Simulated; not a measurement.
Rock-salt AgBr was calculated with r²SCAN (PAW).

Run with plane-wave cutoff 560 eV, 10×10×10 k mesh, Fermi–Dirac smearing 0.01 eV, no spin polarisation, scalar-relativistic PAW data made under PBE.

Computed at the level's own relaxed cell.

Q: Predict the pressure derivative B′ of the bulk modulus, volume per atom, lattice parameter a and smallest direct gap on the k points sampled.

A: 
pressure derivative B′ of the bulk modulus: 5.2
volume per atom: 24.19 Å³/atom
lattice parameter a: 5.785 Å
smallest direct gap on the k points sampled: 3.21 eV

Measured, for comparison: equilibrium volume per atom 24.04 Å³/atom, lattice constant a 5.772 Å (temperature not stated, not corrected to a static lattice; as tabulated in Jana et al. (2018), arXiv:1803.03840). Computed (rounded) less measured: equilibrium volume per atom +0.6 %, lattice constant a +0.2 %.

Spin–orbit coupling is not included.

Cost on a shared machine: around 50 core-seconds (rough).
